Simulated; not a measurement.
# Ionisation of Al²⁺: one atom, several choices of exchange strength α

How much does the choice of exchange strength α matter for taking an electron from Al²⁺? Both Al²⁺ ([Ne] 3s1) and Al³⁺ ([Ne]) are run for each choice.

Method: Dirac Kohn-Sham, spin-unpolarised, spherical densities, finite nucleus. Code: a radial shooting solver on a logarithmic mesh, Libxc functionals.

## 1. The atom as given

| Property | Result |
| --- | --- |
| element | aluminium (Z = 13) |
| charge | +2 |
| electrons | 11 |
| configuration | [Ne] 3s1 |
| ion | Al³⁺, [Ne] |
| choices | α = 0.667; α = 0.686; α = 0.727; α = 0.813; α = 0.847; α = 0.922; α = 0.961; α = 1.045 |

Outer shells as boxes (Hund's rule):

Al²⁺
```
[Ne] core
3s [↑ ]
```

Al³⁺
```
[He] core
2s [↑↓]
2p [↑↓][↑↓][↑↓]
```

## 2. α = 0.667: Al²⁺

Input:

```text
Z 13
configuration [Ne] 3s1
relativity Dirac
functional xalpha 0.667
spin unpolarised
j_filling energy
nucleus finite rms 3.061 fm
c 137.035999084
```

## 3. α = 0.667: Al³⁺

Changes since step 2:

```diff
@@ -1,3 +1,3 @@
 Z 13
-configuration [Ne] 3s1
+configuration [Ne]
 relativity Dirac
```

## 4. α = 0.686: Al²⁺

Input:

```text
Z 13
configuration [Ne] 3s1
relativity Dirac
functional xalpha 0.686
spin unpolarised
j_filling energy
nucleus finite rms 3.061 fm
c 137.035999084
```

## 5. α = 0.686: Al³⁺

Changes since step 4:

```diff
@@ -1,3 +1,3 @@
 Z 13
-configuration [Ne] 3s1
+configuration [Ne]
 relativity Dirac
```

## 6. α = 0.727: Al²⁺

Input:

```text
Z 13
configuration [Ne] 3s1
relativity Dirac
functional xalpha 0.727
spin unpolarised
j_filling energy
nucleus finite rms 3.061 fm
c 137.035999084
```

## 7. α = 0.727: Al³⁺

Changes since step 6:

```diff
@@ -1,3 +1,3 @@
 Z 13
-configuration [Ne] 3s1
+configuration [Ne]
 relativity Dirac
```

## 8. α = 0.813: Al²⁺

Input:

```text
Z 13
configuration [Ne] 3s1
relativity Dirac
functional xalpha 0.813
spin unpolarised
j_filling energy
nucleus finite rms 3.061 fm
c 137.035999084
```

## 9. α = 0.813: Al³⁺

Changes since step 8:

```diff
@@ -1,3 +1,3 @@
 Z 13
-configuration [Ne] 3s1
+configuration [Ne]
 relativity Dirac
```

## 10. α = 0.847: Al²⁺

Input:

```text
Z 13
configuration [Ne] 3s1
relativity Dirac
functional xalpha 0.847
spin unpolarised
j_filling energy
nucleus finite rms 3.061 fm
c 137.035999084
```

## 11. α = 0.847: Al³⁺

Changes since step 10:

```diff
@@ -1,3 +1,3 @@
 Z 13
-configuration [Ne] 3s1
+configuration [Ne]
 relativity Dirac
```

## 12. α = 0.922: Al²⁺

Input:

```text
Z 13
configuration [Ne] 3s1
relativity Dirac
functional xalpha 0.922
spin unpolarised
j_filling energy
nucleus finite rms 3.061 fm
c 137.035999084
```

## 13. α = 0.922: Al³⁺

Changes since step 12:

```diff
@@ -1,3 +1,3 @@
 Z 13
-configuration [Ne] 3s1
+configuration [Ne]
 relativity Dirac
```

## 14. α = 0.961: Al²⁺

Input:

```text
Z 13
configuration [Ne] 3s1
relativity Dirac
functional xalpha 0.961
spin unpolarised
j_filling energy
nucleus finite rms 3.061 fm
c 137.035999084
```

## 15. α = 0.961: Al³⁺

Changes since step 14:

```diff
@@ -1,3 +1,3 @@
 Z 13
-configuration [Ne] 3s1
+configuration [Ne]
 relativity Dirac
```

## 16. α = 1.045: Al²⁺

Input:

```text
Z 13
configuration [Ne] 3s1
relativity Dirac
functional xalpha 1.045
spin unpolarised
j_filling energy
nucleus finite rms 3.061 fm
c 137.035999084
```

## 17. α = 1.045: Al³⁺

Changes since step 16:

```diff
@@ -1,3 +1,3 @@
 Z 13
-configuration [Ne] 3s1
+configuration [Ne]
 relativity Dirac
```

**Question.** What will these runs give? Wanted: for each run, exchange strength α; E(Al²⁺); Δ-SCF; −ε(HOMO); <r> HOMO; error.

The runs gave:

```
exchange strength α  E(Al²⁺) (hartree)  Δ-SCF (eV)  −ε(HOMO) (eV)  <r> HOMO (bohr)  error (eV)
          α = 0.667         -239.95940      27.352         22.787            2.219       -1.10
          α = 0.686         -240.41882      27.519         22.966            2.212       -0.93
          α = 0.727         -241.41256      27.883         23.355            2.195       -0.56
          α = 0.813         -243.50744      28.652         24.181            2.162       +0.20
          α = 0.847         -244.33955      28.958         24.511            2.149       +0.51
          α = 0.922         -246.18291      29.640         25.247            2.122       +1.19
          α = 0.961         -247.14570      29.998         25.634            2.107       +1.55
          α = 1.045         -249.22929      30.774         26.477            2.078       +2.33
```

In words: The NIST Atomic Spectra Database lists 28.448 eV (measured). Nearest is α = 0.813 (+0.20 eV off), farthest α = 1.045 (+2.33 eV). The ionisation energies span 3.42 eV, the total energies of Al²⁺ 252 eV: most of the change in the total cancels in the difference. α = 2/3 is LDA exchange; there is no correlation term. The tabulated value is met near α = 0.79. Spin polarisation and multiplet splitting are left out, so open shells lie too high by an amount that depends on their filling.

**Sources of the measured values.**

NIST Atomic Spectra Database reports: ionisation energy of Al²⁺ 28.4476 eV.

Timing: 16 timed runs behind this took 0.05 to 0.07 s of wall time each (median 0.06 s), on one thread (processor not recorded).
